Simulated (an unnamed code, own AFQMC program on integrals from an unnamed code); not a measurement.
**NH₃ (singlet): quantum Monte Carlo beside coupled cluster as a free ligand, def2-SVP**

Aim: compute NH₃ (singlet) with auxiliary-field quantum Monte Carlo on the same integrals as coupled cluster, and set the energies side by side.

Method: def2-SVP, frozen cores; program: unnamed code, Gaussian basis, and an in-house AFQMC program on its integrals; all values are calculated.

The runs, in order: PBE (unrestricted); r2SCAN (unrestricted); PBE0 (unrestricted); CCSD(T) on RHF; B3LYP (unrestricted); wB97M-V (unrestricted); CCSDT(Q) on RHF; B2PLYP (unrestricted); CCSDTQ on RHF; Phaseless AFQMC, CISD trial on RHF; Phaseless AFQMC, single-determinant trial on RHF; Free-projection AFQMC, CISD trial on RHF; UHF.

**1. The system**

The geometry is a PBE0/def2-SVP stationary point (not a proven minimum).

4 atoms, charge 0, spin multiplicity 1.

Atoms are counted from 1 here; the program's logs count them from 0.

Bond lengths: N1–H2 1.020 Å, N1–H3 1.020 Å, N1–H4 1.020 Å. Angles: H2–N1–H3 105.2°, H2–N1–H4 105.2°, H3–N1–H4 105.2°.

**2. PBE (unrestricted)**

Contents of in.yaml:

```yaml
crystal:
  periodic: [false, false, false]
  atoms:
    - {symbol: N, position_ang: [-2.753214, 0.822740, 0.973031]}
    - {symbol: H, position_ang: [-2.766597, 1.323910, 1.861077]}
    - {symbol: H, position_ang: [-3.372367, 0.023540, 1.106951]}
    - {symbol: H, position_ang: [-3.239472, 1.431061, 0.314630]}
basis:
  gaussian: {orbitals: def2-SVP}
magnetization: {spin_polarized: true, initial_magnetization: 0}
hamiltonian: {xc: {name: PBE}}
output: {orbitals: {seedname: orbitals}}
```

On the command line:

```console
$ dft run in.yaml --threads 1 --pin off --events-out ev --progress --plain --max-ram 5632MiB --backend cpu
```

Log:

```text
Functional definition: PBE
  name "PBE"
  cite "Perdew, Burke & Ernzerhof, Phys. Rev. Lett. 77, 3865 (1996) doi:10.1103/PhysRevLett.77.3865"
  parent pbe
  parameter kappa = 0.804
  parameter beta = 0.06672455060314922
  exchange = pbe_x(kappa = kappa, mu = beta*pi^2/3)
  correlation = pbe_c(beta = beta)
346 factors; their error is unknown
mean field evaluation 1: about -1529.2653 eV, gradient 4.0e1 eV
mean field evaluation 2: about -1516.0663 eV, gradient 6.3e1 eV
mean field evaluation 4: about -1535.6321 eV, gradient 9.9e-2 eV
mean field evaluation 8: about -1535.6161 eV, gradient 2.4e-3 eV
mean field -1535.61607507 eV, -56.4328498810 hartree, gradient 2.3e-5 eV, S^2 0.000000; 0 other end points of the search recorded, 0 dependent functions left out
reference -1535.61609774 eV, -56.4328507138 hartree; 5, 5 occupied and 24, 24 virtual orbitals, 346 factors
Total energy: -1535.61609774 eV, -56.4328507138 hartree
```

It took 0.27 s on 1 thread of AMD EPYC 7R13 (Zen 3), shared host.

From the report: ⟨S²⟩ of the determinant 0.000 (pure singlet: 0.00).

**3. r2SCAN (unrestricted)**

in.yaml: that of step 2 with these lines changed.

```diff
@@ -10,3 +10,2 @@
 magnetization: {spin_polarized: true, initial_magnetization: 0}
-hamiltonian: {xc: {name: PBE}}
-output: {orbitals: {seedname: orbitals}}
+hamiltonian: {xc: {name: r2SCAN}}
```

The command is unchanged.

Log:

```text
Functional definition: r2SCAN
  name "r2SCAN"
  cite "Furness, Kaplan, Ning, Perdew & Sun, J. Phys. Chem. Lett. 11, 8208 (2020) doi:10.1021/acs.jpclett.0c02405"
  cite "Furness, Kaplan, Ning, Perdew & Sun, J. Phys. Chem. Lett. 11, 9248 (2020) doi:10.1021/acs.jpclett.0c03077"
  parent r2scan
  parameter k0 = 0.174
  parameter k1 = 0.065
  parameter a1 = 4.9479
  exchange = r2scan_x(k0 = k0, k1 = k1, a1 = a1)
  correlation = r2scan_c
346 factors; their error is unknown
mean field evaluation 1: about -1531.4112 eV, gradient 3.7e1 eV
mean field evaluation 2: about -1525.7796 eV, gradient 4.9e1 eV
mean field evaluation 4: about -1536.7019 eV, gradient 1.1e-1 eV
mean field evaluation 8: about -1536.6872 eV, gradient 1.1e-1 eV
mean field -1536.68726877 eV, -56.4722155233 hartree, gradient 6.1e-5 eV, S^2 0.000000; 0 other end points of the search recorded, 0 dependent functions left out
reference -1536.68727502 eV, -56.4722157528 hartree; 5, 5 occupied and 24, 24 virtual orbitals, 346 factors
Total energy: -1536.68727502 eV, -56.4722157528 hartree
```

Wall time 0.57 s (1 thread of AMD EPYC 7R13 (Zen 3), shared host).

From the report: ⟨S²⟩ of the determinant 0.000 (pure singlet: 0.00).

**4. PBE0 (unrestricted)**

in.yaml: that of step 3 with these lines changed.

```diff
@@ -10,2 +10,3 @@
 magnetization: {spin_polarized: true, initial_magnetization: 0}
-hamiltonian: {xc: {name: r2SCAN}}
+hamiltonian: {xc: {name: PBE0}}
+output: {orbitals: {seedname: orbitals}}
```

Same command.

Log:

```text
Functional definition: PBE0
  name "PBE0"
  cite "Adamo & Barone, J. Chem. Phys. 110, 6158 (1999) doi:10.1063/1.478522"
  cite "Perdew, Burke & Ernzerhof, Phys. Rev. Lett. 77, 3865 (1996) doi:10.1103/PhysRevLett.77.3865"
  parent pbe
  parameter a = 0.25
  parameter kappa = 0.804
  parameter beta = 0.06672455060314922
  exchange = (1 - a)*pbe_x(kappa = kappa, mu = beta*pi^2/3) + a*exact_x
  correlation = pbe_c(beta = beta)
302 factors; integrals over basis functions are off by at most 9.9e-4 eV
mean field evaluation 1: about -1531.6420 eV, gradient 3.3e1 eV
mean field evaluation 2: about -1529.3113 eV, gradient 3.9e1 eV
mean field evaluation 4: about -1535.8323 eV, gradient 9.0e-2 eV
mean field evaluation 8: about -1535.8311 eV, gradient 2.2e-4 eV
mean field -1535.83107032 eV, -56.4407508106 hartree, gradient 1.1e-5 eV, S^2 0.000000; 0 other end points of the search recorded, 0 dependent functions left out
reference -1535.83108714 eV, -56.4407514289 hartree; 5, 5 occupied and 24, 24 virtual orbitals, 302 factors
Total energy: -1535.83108714 eV, -56.4407514289 hartree
```

It took 0.3 s on 1 thread of AMD EPYC 7R13 (Zen 3), shared host.

From the report: ⟨S²⟩ of the determinant 0.000 (pure singlet: 0.00).

**5. CCSD(T) on RHF**

in.yaml: that of step 4 with these lines changed.

```diff
@@ -9,4 +9,3 @@
   gaussian: {orbitals: def2-SVP}
-magnetization: {spin_polarized: true, initial_magnetization: 0}
-hamiltonian: {xc: {name: PBE0}}
-output: {orbitals: {seedname: orbitals}}
+magnetization: {spin_polarized: false}
+correlation: {method: ccsd_t, electrons: outside_noble_gas, hamiltonian_folder: ham}
```

On the command line:

```console
$ dft run in.yaml --threads 1 --pin off --events-out ev --progress --plain --max-ram 16896MiB --backend cuda --devices 0, --max-vram 18GiB
```

Log:

```text
Functional definition: HF
  name "HF"
  cite "Fock, Z. Phys. 61, 126 (1930) doi:10.1007/BF01340294"
  parent pbe
  exchange = exact_x
  correlation = 0
302 factors; integrals over basis functions are off by at most 9.9e-4 eV
mean field evaluation 1: about -1526.3577 eV, gradient 2.7e1 eV
mean field evaluation 2: about -1526.3574 eV, gradient 2.7e1 eV
mean field evaluation 4: about -1527.8641 eV, gradient 1.5e0 eV
mean field evaluation 8: about -1527.8734 eV, gradient 9.6e-3 eV
mean field evaluation 16: about -1527.8734 eV, gradient 2.4e-1 eV
mean field -1527.87338341 eV, -56.1483112105 hartree, gradient 1.4e-6 eV, S^2 0.000000; 0 other end points of the search recorded, 0 dependent functions left out
1 core orbitals not correlated: weight in the atoms' cores, before any rotation towards them, 1.000 or more for the frozen orbitals, at most 0.000 for the correlated occupied ones
reference -1527.87338341 eV, -56.1483112105 hartree; 4, 4 occupied and 24, 24 virtual orbitals, 302 factors
second order -5.08983952 eV of doubles, -0.00000000 eV of singles
cycle   1  -5.38547077 eV  change   -3.0e-1 eV  update   3.7e-2
cycle   2  -5.51123614 eV  change   -1.3e-1 eV  update   1.2e-2
cycle   3  -5.52516362 eV  change   -1.4e-2 eV  update   3.2e-3
cycle   4  -5.52583233 eV  change   -6.7e-4 eV  update   8.0e-4
cycle   5  -5.52588204 eV  change   -5.0e-5 eV  update   2.6e-4
cycle   6  -5.52585867 eV  change    2.3e-5 eV  update   9.4e-5
cycle   7  -5.52584408 eV  change    1.5e-5 eV  update   3.1e-5
cycle   8  -5.52583233 eV  change    1.2e-5 eV  update   5.4e-6
cycle   9  -5.52583206 eV  change    2.7e-7 eV  update   1.2e-6
perturbative correction -0.10635754 eV, -0.0039085676 hartree
Total energy: -1533.50557301 eV, -56.3552903606 hartree
```

Wall time 1.2 s (1 × NVIDIA H100 80GB HBM3 with 1 thread of AMD EPYC 7R13 (Zen 3), shared host).

From the report: correlation -5.6322 eV; T1 0.006; largest double amplitude 0.05.

This run also writes the integrals to the folder ham.

**6. B3LYP (unrestricted)**

in.yaml: that of step 5 with these lines changed.

```diff
@@ -9,3 +9,3 @@
   gaussian: {orbitals: def2-SVP}
-magnetization: {spin_polarized: false}
-correlation: {method: ccsd_t, electrons: outside_noble_gas, hamiltonian_folder: ham}
+magnetization: {spin_polarized: true, initial_magnetization: 0}
+hamiltonian: {xc: {name: B3LYP}}
```

On the command line:

```console
$ dft run in.yaml --threads 1 --pin off --events-out ev --progress --plain --max-ram 5632MiB --backend cpu
```

Log:

```text
Functional definition: B3LYP
  name "B3LYP"
  cite "Stephens, Devlin, Chabalowski & Frisch, J. Phys. Chem. 98, 11623 (1994) doi:10.1021/j100096a001"
  cite "Becke, Phys. Rev. A 38, 3098 (1988) doi:10.1103/PhysRevA.38.3098"
  cite "Lee, Yang & Parr, Phys. Rev. B 37, 785 (1988) doi:10.1103/PhysRevB.37.785"
  cite "Vosko, Wilk & Nusair, Can. J. Phys. 58, 1200 (1980) doi:10.1139/p80-159"
  parameter a0 = 0.2
  parameter ax = 0.72
  parameter ac = 0.81
  exchange = (1 - a0 - ax)*slater_x + ax*b88_x + a0*exact_x
  correlation = (1 - ac)*vwn_rpa_c + ac*lyp_c
302 factors; integrals over basis functions are off by at most 9.9e-4 eV
mean field evaluation 1: about -1532.6404 eV, gradient 3.6e1 eV
mean field evaluation 2: about -1528.1441 eV, gradient 4.6e1 eV
mean field evaluation 4: about -1537.7015 eV, gradient 1.0e-1 eV
mean field evaluation 8: about -1537.7005 eV, gradient 1.1e-3 eV
mean field -1537.70052749 eV, -56.5094520942 hartree, gradient 1.7e-5 eV, S^2 0.000000; 0 other end points of the search recorded, 0 dependent functions left out
reference -1537.70068271 eV, -56.5094577986 hartree; 5, 5 occupied and 24, 24 virtual orbitals, 302 factors
Total energy: -1537.70068271 eV, -56.5094577986 hartree
```

It took 0.3 s on 1 thread of AMD EPYC 7R13 (Zen 3), shared host.

From the report: ⟨S²⟩ of the determinant 0.000 (pure singlet: 0.00).

**7. wB97M-V (unrestricted)**

in.yaml: that of step 6 with these lines changed.

```diff
@@ -10,2 +10,3 @@
 magnetization: {spin_polarized: true, initial_magnetization: 0}
-hamiltonian: {xc: {name: B3LYP}}
+hamiltonian: {xc: {name: wB97M-V}}
+output: {orbitals: {seedname: orbitals}}
```

Same command.

Log:

```text
Functional definition: wB97M-V
  name "wB97M-V"
  cite "Mardirossian & Head-Gordon, J. Chem. Phys. 144, 214110 (2016) doi:10.1063/1.4952647"
  cite "Becke, J. Chem. Phys. 107, 8554 (1997) doi:10.1063/1.475007"
  cite "Vydrov & Van Voorhis, J. Chem. Phys. 133, 244103 (2010) doi:10.1063/1.3521275"
  # Of w^i u^j: cxij and so on, Table III.
  parameter omega = 0.3/bohr
  parameter cx = 0.15
  parameter cx01 = 1.007
  parameter cx10 = 0.259
  parameter css00 = 0.443
  parameter css04 = -1.437
  parameter css10 = -4.535
  parameter css20 = -3.390
  parameter css43 = 4.278
  parameter cos00 = 1.000
  parameter cos10 = 1.358
  parameter cos20 = 2.924
  parameter cos21 = -8.812
  parameter cos60 = -1.390
  parameter cos61 = 9.142
  parameter b = 6.0
  parameter c = 0.01
  gx(w, u) = 1 - cx + cx01*u + cx10*w
  gss(w, u) = css00 + css04*u^4 + css10*w + css20*w^2 + css43*w^4*u^3
  gos(w, u) = cos00 + cos10*w + (cos20 + cos21*u)*w^2 + (cos60 + cos61*u)*w^6
  exchange = spin_sum(e_x_unif_sr(omega)*gx(b97_w, b97_u_x)) + cx*exact_x_sr(omega) + exact_x_lr(omega)
  correlation = spin_sum(e_c_pw_mod_same_spin*gss(b97_w, b97_u_same))
      + integral(e_c_pw_mod_opposite_spin*gos(b97_w_opposite, b97_u_opposite)) + vv10(b, c)
302 factors; integrals over basis functions are off by at most 9.9e-4 eV
90 factors; integrals over basis functions are off by at most 9.4e-6 eV
mean field evaluation 1: about -1533.7919 eV, gradient 2.7e1 eV
mean field evaluation 2: about -1534.5703 eV, gradient 2.3e1 eV
mean field evaluation 4: about -1536.7000 eV, gradient 1.6e-1 eV
mean field evaluation 8: about -1536.6981 eV, gradient 3.1e-3 eV
mean field -1536.69814056 eV, -56.4726150542 hartree, gradient 1.9e-5 eV, S^2 0.000000; 0 other end points of the search recorded, 0 dependent functions left out
reference -1536.69816383 eV, -56.4726159093 hartree; 5, 5 occupied and 24, 24 virtual orbitals, 302 factors
Total energy: -1536.69816383 eV, -56.4726159093 hartree
```

It took 0.96 s on 1 thread of AMD EPYC 7R13 (Zen 3), shared host.

From the report: ⟨S²⟩ of the determinant 0.000 (pure singlet: 0.00).

**8. CCSDT(Q) on RHF**

in.yaml: that of step 7 with these lines changed.

```diff
@@ -9,4 +9,3 @@
   gaussian: {orbitals: def2-SVP}
-magnetization: {spin_polarized: true, initial_magnetization: 0}
-hamiltonian: {xc: {name: wB97M-V}}
-output: {orbitals: {seedname: orbitals}}
+magnetization: {spin_polarized: false}
+correlation: {method: ccsdt_q, electrons: outside_noble_gas}
```

On the command line:

```console
$ dft run in.yaml --threads 1 --pin off --events-out ev --progress --plain --max-ram 16896MiB --backend cuda --devices 0, --max-vram 18GiB
```

Log:

```text
Functional definition: HF
  name "HF"
  cite "Fock, Z. Phys. 61, 126 (1930) doi:10.1007/BF01340294"
  parent pbe
  exchange = exact_x
  correlation = 0
549 factors; integrals over basis functions are off by at most 9.4e-8 eV
mean field evaluation 1: about -1526.3577 eV, gradient 2.7e1 eV
mean field evaluation 2: about -1526.3574 eV, gradient 2.7e1 eV
mean field evaluation 4: about -1527.8641 eV, gradient 1.5e0 eV
mean field evaluation 8: about -1527.8734 eV, gradient 9.6e-3 eV
mean field evaluation 16: about -1527.8734 eV, gradient 2.4e-1 eV
mean field -1527.87338570 eV, -56.1483112947 hartree, gradient 1.4e-6 eV, S^2 0.000000; 0 other end points of the search recorded, 0 dependent functions left out
1 core orbitals not correlated: weight in the atoms' cores, before any rotation towards them, 1.000 or more for the frozen orbitals, at most 0.000 for the correlated occupied ones
reference -1527.87338570 eV, -56.1483112947 hartree; 4, 4 occupied and 24, 24 virtual orbitals, 549 factors
second order -5.08985175 eV of doubles, -0.00000000 eV of singles
cycle   1  -5.38547107 eV  change   -3.0e-1 eV  update   4.3e-2
cycle   2  -5.60155442 eV  change   -2.2e-1 eV  update   1.6e-2
cycle   3  -5.64320458 eV  change   -4.2e-2 eV  update   5.4e-3
cycle   4  -5.63900895 eV  change    4.2e-3 eV  update   1.4e-3
cycle   5  -5.63936969 eV  change   -3.6e-4 eV  update   5.7e-4
cycle   6  -5.63982504 eV  change   -4.6e-4 eV  update   2.4e-4
cycle   7  -5.63968763 eV  change    1.4e-4 eV  update   7.8e-5
cycle   8  -5.63970915 eV  change   -2.2e-5 eV  update   2.6e-5
cycle   9  -5.63970474 eV  change    4.4e-6 eV  update   6.6e-6
cycle  10  -5.63969586 eV  change    8.9e-6 eV  update   2.3e-6
cycle  11  -5.63969902 eV  change   -3.2e-6 eV  update   6.3e-7
cycle  12  -5.63969919 eV  change   -1.6e-7 eV  update   1.7e-7
perturbative correction -0.00871332 eV, -0.0003202086 hartree
Total energy: -1533.52179821 eV, -56.3558866258 hartree
```

Run time: 1.3 s. Hardware: 1 × NVIDIA H100 80GB HBM3 with 1 thread of AMD EPYC 7R13 (Zen 3), shared host.

From the report: correlation -5.6484 eV; T1 0.006; largest double amplitude 0.05.

**9. B2PLYP (unrestricted)**

in.yaml: that of step 8 with these lines changed.

```diff
@@ -9,3 +9,4 @@
   gaussian: {orbitals: def2-SVP}
-magnetization: {spin_polarized: false}
-correlation: {method: ccsdt_q, electrons: outside_noble_gas}
+magnetization: {spin_polarized: true, initial_magnetization: 0}
+hamiltonian: {xc: {name: B2PLYP}}
+correlation: {electrons: outside_noble_gas}
```

On the command line:

```console
$ dft run in.yaml --threads 1 --pin off --events-out ev --progress --plain --max-ram 5632MiB --backend cpu
```

Log:

```text
Functional definition: B2PLYP
  name "B2PLYP"
  cite "Grimme, J. Chem. Phys. 124, 034108 (2006) doi:10.1063/1.2148954"
  cite "Becke, Phys. Rev. A 38, 3098 (1988) doi:10.1103/PhysRevA.38.3098"
  cite "Lee, Yang & Parr, Phys. Rev. B 37, 785 (1988) doi:10.1103/PhysRevB.37.785"
  parameter a = 0.53
  parameter c = 0.27
  exchange = (1 - a)*b88_x + a*exact_x
  correlation = (1 - c)*lyp_c + c*(mp2_os + mp2_ss)
302 factors; integrals over basis functions are off by at most 9.9e-4 eV
mean field evaluation 1: about -1531.3669 eV, gradient 2.7e1 eV
mean field evaluation 2: about -1531.3662 eV, gradient 2.7e1 eV
mean field evaluation 4: about -1534.3036 eV, gradient 5.5e-1 eV
mean field evaluation 8: about -1534.3051 eV, gradient 3.9e-3 eV
mean field -1534.30514030 eV, -56.3846739166 hartree, gradient 2.6e-6 eV, S^2 0.000000; 0 other end points of the search recorded, 0 dependent functions left out
1 core orbitals not correlated: weight in the atoms' cores, before any rotation towards them, 1.000 or more for the frozen orbitals, at most 0.000 for the correlated occupied ones
reference -1534.30523918 eV, -56.3846775504 hartree; 4, 4 occupied and 24, 24 virtual orbitals, 302 factors
second order -6.11266643 eV of doubles, -0.00000000 eV of singles
Total energy: -1535.95565912 eV, -56.4453293644 hartree
```

Wall time 0.33 s (1 thread of AMD EPYC 7R13 (Zen 3), shared host).

From the report: ⟨S²⟩ of the determinant 0.000 (pure singlet: 0.00).

**10. CCSDTQ on RHF**

in.yaml: that of step 9 with these lines changed.

```diff
@@ -9,4 +9,3 @@
   gaussian: {orbitals: def2-SVP}
-magnetization: {spin_polarized: true, initial_magnetization: 0}
-hamiltonian: {xc: {name: B2PLYP}}
-correlation: {electrons: outside_noble_gas}
+magnetization: {spin_polarized: false}
+correlation: {method: ccsdtq, electrons: outside_noble_gas}
```

On the command line:

```console
$ dft run in.yaml --threads 1 --pin off --events-out ev --progress --plain --max-ram 16896MiB --backend cuda --devices 0, --max-vram 18GiB
```

Log:

```text
Functional definition: HF
  name "HF"
  cite "Fock, Z. Phys. 61, 126 (1930) doi:10.1007/BF01340294"
  parent pbe
  exchange = exact_x
  correlation = 0
549 factors; integrals over basis functions are off by at most 9.4e-8 eV
mean field evaluation 1: about -1526.3577 eV, gradient 2.7e1 eV
mean field evaluation 2: about -1526.3574 eV, gradient 2.7e1 eV
mean field evaluation 4: about -1527.8641 eV, gradient 1.5e0 eV
mean field evaluation 8: about -1527.8734 eV, gradient 9.6e-3 eV
mean field evaluation 16: about -1527.8734 eV, gradient 2.4e-1 eV
mean field -1527.87338570 eV, -56.1483112947 hartree, gradient 1.4e-6 eV, S^2 0.000000; 0 other end points of the search recorded, 0 dependent functions left out
1 core orbitals not correlated: weight in the atoms' cores, before any rotation towards them, 1.000 or more for the frozen orbitals, at most 0.000 for the correlated occupied ones
reference -1527.87338570 eV, -56.1483112947 hartree; 4, 4 occupied and 24, 24 virtual orbitals, 549 factors
second order -5.08985175 eV of doubles, -0.00000000 eV of singles
cycle   1  -5.38546971 eV  change   -3.0e-1 eV  update   4.4e-2
cycle   2  -5.61464817 eV  change   -2.3e-1 eV  update   1.7e-2
cycle   3  -5.64872630 eV  change   -3.4e-2 eV  update   5.9e-3
cycle   4  -5.64695619 eV  change    1.8e-3 eV  update   1.5e-3
cycle   5  -5.64784206 eV  change   -8.9e-4 eV  update   6.9e-4
cycle   6  -5.64817140 eV  change   -3.3e-4 eV  update   2.6e-4
cycle   7  -5.64787736 eV  change    2.9e-4 eV  update   8.9e-5
cycle   8  -5.64789000 eV  change   -1.3e-5 eV  update   3.7e-5
cycle   9  -5.64793542 eV  change   -4.5e-5 eV  update   9.9e-6
cycle  10  -5.64792038 eV  change    1.5e-5 eV  update   3.2e-6
cycle  11  -5.64792199 eV  change   -1.6e-6 eV  update   1.0e-6
cycle  12  -5.64792226 eV  change   -2.7e-7 eV  update   3.5e-7
Total energy: -1533.52130796 eV, -56.3558686096 hartree
```

Wall time 1.8 s (1 × NVIDIA H100 80GB HBM3 with 1 thread of AMD EPYC 7R13 (Zen 3), shared host).

From the report: correlation -5.6479 eV; T1 0.006; largest double amplitude 0.05.

**11. Phaseless AFQMC, CISD trial on RHF**

It reads the integrals that the CCSD(T) run on this determinant wrote.

On the command line:

```console
$ afqmc ham --method phaseless --trial cisd --walkers 4000 --populations 20 --least-time 60 --time-step 0.005 --steps-per-block 50 --equilibration-blocks 28 --max-blocks 4000 --target-error 0.0001 --factor-cut 1e-05 --seed 1494 --release-times 0.24,0.5,1,1.5 --release-step 0.02 --release-every 3 --taylor-order 6
```

Log:

```text
orbitals 28  electrons 4 4  factors 216 of 302
reference energy -56.14831121 Eh
CCSD correlation -0.20307053 Eh in 9 cycles, weight of the determinant in the CISD state 0.9370
energy of the start -56.351392 Eh
 block  time / (1/Eh)  mean weight  energy / Eh
     1     0.250  0.9997  -56.350608
     2     0.500  1.0002  -56.352634
     3     0.750  1.0003  -56.353962
     4     1.000  1.0000  -56.354346
     5     1.250  0.9997  -56.355216
     6     1.500  1.0001  -56.355639
     7     1.750  0.9999  -56.355497
     8     2.000  1.0001  -56.355955
     9     2.250  0.9997  -56.355476
    10     2.500  1.0001  -56.356214
    11     2.750  1.0002  -56.355781
    13     3.250  1.0000  -56.355834
    15     3.750  1.0000  -56.355396
    17     4.250  0.9999  -56.356177
    19     4.750  0.9998  -56.356543
    21     5.250  0.9999  -56.355520
    23     5.750  0.9998  -56.355814
    25     6.250  0.9999  -56.355802
    27     6.750  0.9996  -56.356391
    29     7.250  1.0002  -56.356386
    31     7.750  0.9999  -56.356265
    33     8.250  0.9997  -56.355580
    35     8.750  1.0000  -56.355698
    37     9.250  1.0000  -56.356860
    39     9.750  1.0001  -56.356432
    41    10.250  1.0000  -56.355431
    43    10.750  1.0000  -56.355948
    45    11.250  1.0003  -56.355704
    47    11.750  1.0000  -56.356164
    49    12.250  0.9998  -56.356340
    51    12.750  1.0001  -56.355863
    53    13.250  1.0002  -56.355398
    55    13.750  0.9998  -56.355739
    57    14.250  1.0002  -56.356123
    59    14.750  1.0002  -56.355514
    61    15.250  0.9999  -56.355594
    63    15.750  0.9997  -56.355917
    65    16.250  1.0001  -56.355903
    67    16.750  1.0000  -56.356178
    69    17.250  0.9999  -56.354930
    71    17.750  0.9999  -56.355197
    73    18.250  1.0001  -56.356105
    75    18.750  1.0000  -56.355261
    77    19.250  0.9998  -56.355530
    79    19.750  1.0001  -56.356146
    81    20.250  0.9998  -56.355576
    83    20.750  1.0002  -56.356046
    85    21.250  1.0003  -56.355966
    87    21.750  1.0001  -56.355848
    89    22.250  0.9999  -56.355719
    91    22.750  1.0003  -56.355940
    93    23.250  0.9999  -56.356212
    95    23.750  0.9999  -56.356086
    97    24.250  1.0000  -56.355916
error from the spread of 20 populations
released: time / (1/Eh)  energy / Eh  error  mean overlap
  0.24  -56.355865  0.000060  0.9992
  0.50  -56.355934  0.000050  0.9971
  1.00  -56.356059  0.000040  0.9916
  1.50  -56.355931  0.000039  0.9900
energy -56.355782 +/- 0.000089 Eh
```

Energy -1533.5189 ± 0.0024 eV. Caveats: constraint bias not in the error.

(Continued in part 2 of 2.)
